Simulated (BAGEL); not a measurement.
# O3 (ozone) at 4 levels

Aim: a comparison of 4 runs (HF/ANO-RCC-VDZP, B3LYP/6-31G*, PBE exchange/def2-SVP, RI-MP2/cc-pVDZ) of O3 (ozone). 

The calculation is run with BAGEL 1.2.2.

5 further runs of the same task are left out: 2 that didn't finish, 3 set aside as unsound or not needed.

**What is known from experiment.**

Q: Where does the antisymmetric stretch lie?
A: Infrared absorption in solid neon puts ν₃ at 1039 cm⁻¹ at 6.3 K [2] and at 1040.0 cm⁻¹ at 6.5 K [3]. Ozone formed when fragments of H₂O were deposited on a substrate at 10 K absorbs at 1040 cm⁻¹ [1]. These values agree within 1 cm⁻¹, although the surroundings differ.

Q: And the symmetric stretch?
A: A weak band at 1107 cm⁻¹, seen in neon at 6.3 K after laser vaporization of amorphous Mg₂SiO₄, is assigned to ν₁; the ν₁ + ν₃ combination was not seen [2].

Q: Can these bands be compared with harmonic frequencies?
A: Not directly. They are anharmonic fundamentals, and the harmonic values lie higher, by some 50 cm⁻¹ for ν₃ and 30 cm⁻¹ for ν₁.

Q: What are the rotational constants?
A: For gaseous ¹⁷O₃, high-resolution infrared spectra give A = 3.2955, B = 0.4154 and C = 0.3682 cm⁻¹ [4]. For ¹⁶O₃ the same paper quotes 3.5000, 0.4413 and 0.3909 cm⁻¹ from earlier work [4]. Both sets belong to the (001) state, with one quantum in ν₃, and so describe neither the ground state nor the equilibrium geometry. The heavier isotope accounts for the smaller constants of ¹⁷O₃.

Q: Where is the strong ultraviolet absorption?
A: The Hartley band was found at 257 nm in ozone ice, made at 22 K by irradiating a 1:1 mixture of solid O₂ and N₂ with 1 keV electrons [5]. This is a value for a molecular solid, not for the free molecule.

Sources

[1] "Water Formation through a Quantum Tunneling Surface Reaction, OH + H2, at 10 K" (2012, arXiv:1202.1035)
[2] "Cold condensation of dust in the ISM" (2015, arXiv:1502.00388)
[3] "Separate silicate and carbonaceous solids formed from mixed atomic and molecular species diffusing in neon ice" (2020, arXiv:2002.10728)
[4] "High Resolution Infrared Spectroscopy in Support of Ozone Atmospheric Monitoring and Validation of the Potential Energy Function" (2022, doi:10.3390/molecules27030911)
[5] "Vacuum ultraviolet photoabsorption spectroscopy of space-related ices: 1 keV electron irradiation of nitrogen- and oxygen-rich ices" (2020, arXiv:2008.01783)

This is context; the session makes no direct comparison.

## Step 1: The system as given

The species is O3 (3 atoms), meant as a singlet with charge 0. SMILES: `O=[O+][O-]`. The shape is that of a PBE0-D4/def2-TZVP optimisation.

Bond lengths: O1–O2 1.238 Å, O2–O3 1.238 Å. Angles: O1–O2–O3 118.4°.

## Step 2: Energy and gradient at HF/ANO-RCC-VDZP (DKH2, density fitting with svp-jkfit) (run 1)

calc.json reads:

```json
{ "bagel" : [

{
  "title" : "molecule",
  "basis" : "ano-rcc-vdzp.json",
  "df_basis" : "svp-jkfit",
  "angstrom" : true,
  "dkh" : true,
  "geometry" : [
    { "atom" : "O", "xyz" : [       0.848700,      -0.535900,       0.409500 ] },
    { "atom" : "O", "xyz" : [      -0.228900,      -0.317600,      -0.159400 ] },
    { "atom" : "O", "xyz" : [      -0.619800,       0.853500,      -0.250100 ] }
  ]
},

{
  "title" : "force",
  "method" : [
    { "title" : "hf" }
  ]
}

]}
```

The basis set ANO-RCC-VDZP is read from a file made from the Basis Set Exchange's data (not shown).

The run is started by

```console
BAGEL_NUM_THREADS=1 BAGEL calc.json > calc.out
```

Standard output:

```text
* using 1 threads per process

  ===============================================================
  ===============================================================

  *** Geometry ***

  { "atom" : "O", "xyz" : [      1.603811,     -1.012704,      0.773843 ] },
  { "atom" : "O", "xyz" : [     -0.432558,     -0.600177,     -0.301222 ] },
  { "atom" : "O", "xyz" : [     -1.171252,      1.612881,     -0.472621 ] },

  Number of auxiliary basis functions:      231

[... 23 lines left out ...]
    * SCF iteration converged.
[... 1 line left out ...]
    * Permanent dipole moment:
           (    0.177873,     0.246760,     0.123862) a.u.

  * Nuclear energy gradient

    o Atom   0
        x          0.0543165417
        y         -0.0124276320
        z          0.0285245959
    o Atom   1
        x         -0.0333935690
        y         -0.0463295622
        z         -0.0232539674
    o Atom   2
        x         -0.0209229727
        y          0.0587571942
        z         -0.0052706285
  * Gradient computed with                              1.56

    * METHOD: FORCE                                1.78

  ===============================================================
```

It took 2 s on 1 thread of Arm Neoverse V2, shared host.

## Step 3: The energy at B3LYP/6-31G(d) (density fitting with qzvpp-jkfit, spherical functions) (run 2)

input.json reads:

```json
{ "bagel" : [

{
  "title" : "molecule",
  "basis" : "6-31gs.json",
  "df_basis" : "qzvpp-jkfit",
  "angstrom" : "true",
  "geometry" : [
    { "atom" : "O", "xyz" : [    0.848700,   -0.535900,    0.409500 ] },
    { "atom" : "O", "xyz" : [   -0.228900,   -0.317600,   -0.159400 ] },
    { "atom" : "O", "xyz" : [   -0.619800,    0.853500,   -0.250100 ] }
  ]
},
{ "title" : "ks", "xc_func" : "b3lyp" },
{ "title" : "print", "file" : "orbitals.molden", "orbitals" : "true" }

]}
```

The basis set 6-31G* is read from a file made from the Basis Set Exchange's data (not shown).

The run is started by

```console
BAGEL_NUM_THREADS=1 BAGEL input.json > input.out
```

Standard output:

```text
* using 1 threads per process

  ===============================================================
  ===============================================================

  *** Geometry ***

  { "atom" : "O", "xyz" : [      1.603811,     -1.012704,      0.773843 ] },
  { "atom" : "O", "xyz" : [     -0.432558,     -0.600177,     -0.301222 ] },
  { "atom" : "O", "xyz" : [     -1.171252,      1.612881,     -0.472621 ] },

  Number of auxiliary basis functions:      231

  Since a DF basis is specified, we compute 2- and 3-index integrals:
    o Being stored without compression. Storage requirement is 0.003 GB

  Number of basis functions:       42
  Number of electrons      :       24

    * METHOD: MOLECULE                             0.04

  *** Kohn-Sham DFT ***

    * Removing 3869 points whose weight is below 1.00e-10
    * Grid points: 40849

  === Nuclear Repulsion ===
    70.6416483284

       - DIIS with orbital gradients will be used.

  === KS iteration (b3lyp / 6-31gs.json) ===
      0       -210.63384461          0.19196472           0.06
      1       -212.15546722          0.29021818           0.05
      2       -211.64154863          0.28288866           0.04
[... 13 lines of this table left out ...]
     16       -225.39958539          0.00000001           0.04
    * SCF iteration converged.

    * Permanent dipole moment:
           (    0.134797,     0.187015,     0.093867) a.u.

    * METHOD: KS                                   0.84

    * METHOD: PRINT                                0.00

  ===============================================================
```

Run time: 1.1 s. Hardware: 1 thread of Arm Neoverse V2, shared host.

Run 3 isn't shown in full; the table further down has it.

## Step 4: Energy and gradient at RI-MP2/cc-pVDZ (density fitting with qzvpp-jkfit, cc-pv5z-ri for correlation) (run 4)

input.json reads:

```json
{ "bagel" : [

{
  "title" : "molecule",
  "basis" : "cc-pvdz.json",
  "df_basis" : "qzvpp-jkfit",
  "angstrom" : "false",
  "geometry" : [
    { "atom" : "O", "xyz" : [     1.60381056,    -1.01270423,     0.77384285 ] },
    { "atom" : "O", "xyz" : [    -0.43255831,    -0.60017702,    -0.30122234 ] },
    { "atom" : "O", "xyz" : [    -1.17125225,     1.61288125,    -0.47262050 ] }
  ]
},

{
  "title" : "force",
  "method" : [
    { "title" : "mp2", "ncore" : 3, "aux_basis" : "cc-pv5z-ri" }
  ]
}

]}
```

The basis set cc-pVDZ is read from a file made from the Basis Set Exchange's data (not shown).

The run is started by

```console
BAGEL_NUM_THREADS=1 BAGEL input.json > input.out
```

Standard output:

```text
* using 1 threads per process

  ===============================================================
  ===============================================================

  *** Geometry ***

  { "atom" : "O", "xyz" : [      1.603811,     -1.012704,      0.773843 ] },
  { "atom" : "O", "xyz" : [     -0.432558,     -0.600177,     -0.301222 ] },
  { "atom" : "O", "xyz" : [     -1.171252,      1.612881,     -0.472620 ] },

  Number of auxiliary basis functions:      231

[... 23 lines left out ...]
    * SCF iteration converged.
[... 1 line left out ...]
    * Permanent dipole moment:
[... 13 lines left out ...]
      MP2 correlation energy:   -0.6193195594
[... 1 line left out ...]
    * Permanent dipole moment: MP2 unrelaxed
[... 10 lines left out ...]
    * Permanent dipole moment: MP2 relaxed
           (    0.097853,     0.135798,     0.068145) a.u.

  * Nuclear energy gradient

    o Atom   0
        x         -0.0491255457
        y          0.0082264776
        z         -0.0261177414
    o Atom   1
        x          0.0327787130
        y          0.0455034597
        z          0.0228286592
    o Atom   2
        x          0.0163468327
        y         -0.0537299372
        z          0.0032890823

    * METHOD: FORCE                                1.21

  ===============================================================
```

Wall time 1.4 s (1 thread of Arm Neoverse V2, shared host).

## Step 5: All runs side by side

```csv
run,level,integral approximation,gradient kind,energy (Eh),dipole moment (D),largest force (eV/Å),wall time
1,"HF/ANO-RCC-VDZP (DKH2, density fitting with svp-jkfit)",svp-jkfit,analytic,-224.503990,0.83,3.219,2 s
2,"B3LYP/6-31G* (density fitting with qzvpp-jkfit, spherical functions)",qzvpp-jkfit,–,-225.399585,0.63,–,1.1 s
3,"PBE exchange/def2-SVP (density fitting with svp-jkfit, Cartesian functions)",svp-jkfit,analytic,-224.227499,0.62,3.784,1.7 s
4,"RI-MP2/cc-pVDZ (density fitting with qzvpp-jkfit, cc-pv5z-ri for correlation)",qzvpp-jkfit,analytic,-224.894827,0.46,3.114,1.4 s
```

## Step 6: Outcome

| quantity | value |
| --- | --- |
| run 4: total energy | -224.89483 Eh |
| run 4: dipole moment (of the density that the program reports) | 0.46 D |
| run 4: correlation energy (3 core orbitals frozen) | -619.3 mEh |
| run 4: largest force on an atom | 3.114 eV/Å |

In words: The dipole moment (its size) runs from 0.46 D (RI-MP2/cc-pVDZ) to 0.83 D (HF/ANO-RCC-VDZP). The two ends differ in method and basis and Hamiltonian. Totals of different functionals can't be ranked against each other. All runs together took 6.2 s, the longest 2 s.
